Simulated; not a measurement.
Elastic constant C44 (GPa) along a series of related solids, from LDA (PAW); r²SCAN (PAW).

| solid | LDA | r²SCAN | measured |
|---|---|---|---|
| bcc Li | 11.9 | 11.3 | – |
| bcc Na | 7.24 | ? | 5.53‡† |
| bcc K | 3.27 | 2.68 | – |
| bcc Rb | 2.34 | 1.87 | 2.21‡† |
| bcc Cs | 1.70 | 1.23 | 1.6‡† |

Task: Estimate the withheld r²SCAN value from the other rows.

Result: One way: carry over the typical ratio. The ratios r²SCAN / LDA of the other rows, sorted from lowest (bcc Cs) to highest (bcc Li): 0.724, 0.799, 0.820, 0.950; median 0.8095. bcc Na: 7.24 × 0.8095 = 5.86 GPa; the run gives 6.49 GPa. The ratios spread from 0.724 to 0.950, so such an estimate is rough.

r²SCAN less measured, from the printed values: bcc Na‡ +17.4 %, bcc Rb‡ -15.4 %, bcc Cs‡ -23 %.

A member of the series is missing where a level wasn't run or failed, where a doubt is noted on the run or the magnetic state, for phases of high temperature or layered ones, and where values are held back for tests. The withheld row was drawn at random.

Spin–orbit coupling is left out, also for the solids with elements from indium on (bcc Cs); its size isn't shown.

Each level is taken at its own relaxed cell. The program's density-functional and Hartree–Fock values are scalar-relativistic unless marked +SOC, with PAW data made under PBE.

Measured values are for low temperature or corrected to a static lattice; ‡ marks uncorrected values at room or unstated temperature. References as tabulated in arXiv:1601.06701.

† marks references with one source in our tables, § those from which a value of another source on file, of any temperature and not printed here, differs by over 15 %; either can be at fault.
